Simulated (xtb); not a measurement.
xtb input (GFN2-xTB):

```bash
xtb mol.xyz --gfn 2 --sp --chrg -1 --uhf 0
```
mol.xyz:
```
11

O      0.04506196    -0.76326742    -0.00033480
C      0.02554004     0.62401008     0.00008452
C      1.39881450    -1.38514142    -0.00460205
C     -1.41891819     1.12299125     0.00459498
H      0.56425370     1.02806812     0.88086636
H      0.55890179     1.02852619    -0.88373893
H      1.91752030    -0.92164996    -0.88283989
H      1.92283869    -0.92210516     0.87071378
H     -1.94842248     0.75240963    -0.87706723
H     -1.94306535     0.75195111     0.88926030
H     -1.46514037     2.21777999     0.00501936
```

Output:

```
-----------------------------------------------------------
     |                   =====================                   |
     |                           x T B                           |
     |                   =====================                   |
     |                         S. Grimme                         |
     |          Mulliken Center for Theoretical Chemistry        |
     |                    University of Bonn                     |
      -----------------------------------------------------------

   xtb is free software: you can redistribute it and/or modify it under
   the terms of the GNU Lesser General Public License as published by
   the Free Software Foundation, either version 3 of the License, or
   (at your option) any later version.

   xtb is distributed in the hope that it will be useful,
   but WITHOUT ANY WARRANTY; without even the implied warranty of
   MERCHANTABILITY or FITNESS FOR A PARTICULAR PURPOSE.  See the
   GNU Lesser General Public License for more details.

   Cite this work as:
   * C. Bannwarth, E. Caldeweyher, S. Ehlert, A. Hansen, P. Pracht,
     J. Seibert, S. Spicher, S. Grimme, WIREs Comput. Mol. Sci., 2020, 11,
     e01493. DOI: 10.1002/wcms.1493

   for GFN2-xTB:
   * C. Bannwarth, S. Ehlert and S. Grimme., J. Chem. Theory Comput., 2019,
     15, 1652-1671. DOI: 10.1021/acs.jctc.8b01176
   for GFN1-xTB:
   * S. Grimme, C. Bannwarth, P. Shushkov, J. Chem. Theory Comput., 2017,
     13, 1989-2009. DOI: 10.1021/acs.jctc.7b00118
   for GFN0-xTB:
   * P. Pracht, E. Caldeweyher, S. Ehlert, S. Grimme, ChemRxiv, 2019, preprint.
     DOI: 10.26434/chemrxiv.8326202.v1
   for GFN-FF:
   * S. Spicher and S. Grimme, Angew. Chem. Int. Ed., 2020, 59, 15665-15673.
     DOI: 10.1002/anie.202004239

   for ALPB and GBSA implicit solvation:
   * S. Ehlert, M. Stahn, S. Spicher, S. Grimme, J. Chem. Theory Comput.,
     2021, 17, 4250-4261. DOI: 10.1021/acs.jctc.1c00471

   for ddCOSMO and CPCM-X implicit solvation:
   * M. Stahn, S. Ehlert, S. Grimme, J. Phys. Chem. A,
     2023, XX, XXXX-XXXX. DOI: 10.1021/acs.jpca.3c04382

   for DFT-D4:
   * E. Caldeweyher, C. Bannwarth and S. Grimme, J. Chem. Phys., 2017,
     147, 034112. DOI: 10.1063/1.4993215
   * E. Caldeweyher, S. Ehlert, A. Hansen, H. Neugebauer, S. Spicher,
     C. Bannwarth and S. Grimme, J. Chem. Phys., 2019, 150, 154122.
     DOI: 10.1063/1.5090222
   * E. Caldeweyher, J.-M. Mewes, S. Ehlert and S. Grimme, Phys. Chem. Chem. Phys.
     2020, 22, 8499-8512. DOI: 10.1039/D0CP00502A

   for sTDA-xTB:
   * S. Grimme and C. Bannwarth, J. Chem. Phys., 2016, 145, 054103.
     DOI: 10.1063/1.4959605

   in the mass-spec context:
   * V. Asgeirsson, C. Bauer and S. Grimme, Chem. Sci., 2017, 8, 4879.
[...]
         :::::::::::::::::::::::::::::::::::::::::::::::::::::
         :: total energy             -14.136014309303 Eh    ::
         :: gradient norm              0.024640982188 Eh/a0 ::
         :: HOMO-LUMO gap              7.598306898051 eV    ::
         ::.................................................::
         :: SCC energy               -14.267049111711 Eh    ::
         :: -> isotropic ES            0.166047129398 Eh    ::
         :: -> anisotropic ES         -0.000372835802 Eh    ::
         :: -> anisotropic XC          0.001503087211 Eh    ::
         :: -> dispersion             -0.005965397678 Eh    ::
         :: repulsion energy           0.131034802408 Eh    ::
         :: add. restraining           0.000000000000 Eh    ::
         :: total charge              -1.000000000000 e     ::
         :::::::::::::::::::::::::::::::::::::::::::::::::::::

           -------------------------------------------------
          |                Property Printout                |
           -------------------------------------------------

    * Orbital Energies and Occupations

         #    Occupation            Energy/Eh            Energy/eV
      -------------------------------------------------------------
         1        2.0000           -0.4611570             -12.5487
         2        2.0000           -0.4429304             -12.0528
         3        2.0000           -0.4014503             -10.9240
         4        2.0000           -0.3538831              -9.6297
         5        2.0000           -0.3525312              -9.5929
         6        2.0000           -0.3220102              -8.7623
         7        2.0000           -0.3021859              -8.2229
         8        2.0000           -0.2984864              -8.1222
         9        2.0000           -0.2697393              -7.3400
        10        2.0000           -0.2076435              -5.6503
        11        2.0000           -0.2028514              -5.5199
        12        2.0000           -0.1435930              -3.9074
        13        2.0000           -0.0425069              -1.1567 (HOMO)
        14                          0.2367258               6.4416 (LUMO)
Note: The following floating-point exceptions are signalling: IEEE_UNDERFLOW_FLAG IEEE_DENORMAL
normal termination of xtb
        15                          0.2862047               7.7880
        16                          0.2993188               8.1449
        17                          0.3076015               8.3703
        18                          0.3422366               9.3127
        19                          0.3500194               9.5245
        20                          0.4119949              11.2110
        21                          0.4201755              11.4336
        22                          0.4389676              11.9449
        23                          0.4673635              12.7176
      -------------------------------------------------------------
                  HL-Gap            0.2792326 Eh            7.5983 eV
             Fermi-level            0.0971094 Eh            2.6425 eV

     #   Z          covCN         q      C6AA      α(0)
     1   8 O        1.689    -0.435    21.520     6.263
     2   6 C        3.681     0.141    18.500     6.160
     3   6 C        2.687    -0.201    33.293     9.443
     4   6 C        3.748    -0.090    22.287     6.734
     5   1 H        0.922    -0.042     3.902     3.089
     6   1 H        0.922    -0.042     3.902     3.089
     7   1 H        0.920    -0.177     9.218     4.748
     8   1 H        0.920    -0.177     9.218     4.748
     9   1 H        0.924     0.017     2.773     2.604
    10   1 H        0.924     0.017     2.773     2.604
    11   1 H        0.924    -0.012     3.269     2.828

 Mol. C6AA /au·bohr⁶  :       1190.681985
 Mol. C8AA /au·bohr⁸  :      23325.937000
 Mol. α(0) /au        :         52.310957

Wiberg/Mayer (AO) data.
largest (>0.10) Wiberg bond orders for each atom

 ---------------------------------------------------------------------------
     #   Z sym  total        # sym  WBO       # sym  WBO       # sym  WBO
 ---------------------------------------------------------------------------
     1   8 O    1.960 --     2 C    1.040     3 C    0.837
     2   6 C    3.987 --     1 O    1.040     4 C    0.996     6 H    0.957
                             5 H    0.957
     3   6 C    2.810 --     8 H    0.956     7 H    0.956     1 O    0.837
     4   6 C    3.995 --     2 C    0.996    10 H    0.990     9 H    0.990
                            11 H    0.989
     5   1 H    0.998 --     2 C    0.957
     6   1 H    0.998 --     2 C    0.957
     7   1 H    0.969 --     3 C    0.956
     8   1 H    0.969 --     3 C    0.956
     9   1 H    1.000 --     4 C    0.990
    10   1 H    1.000 --     4 C    0.990
    11   1 H    1.000 --     4 C    0.989
 ---------------------------------------------------------------------------

Topologies differ in total number of bonds
Writing topology from bond orders to xtbtopo.mol

molecular dipole:
                 x           y           z       tot (Debye)
 q only:       -1.789       1.582       0.006
   full:       -1.744       2.525       0.006       7.801
molecular quadrupole (traceless):
                xx          xy          yy          xz          yz          zz
 q only:       -3.866       5.976      -0.251       0.026      -0.019       4.116
  q+dip:       -2.312       9.183      -4.731       0.031      -0.031       7.043
   full:       -1.746       8.628      -4.871       0.028      -0.029       6.617

           -------------------------------------------------
          | TOTAL ENERGY              -14.136014309303 Eh   |
          | GRADIENT NORM               0.024640982188 Eh/α |
          | HOMO-LUMO GAP               7.598306898051 eV   |
           -------------------------------------------------

------------------------------------------------------------------------
------------------------------------------------------------------------
 total:
 SCF:
```
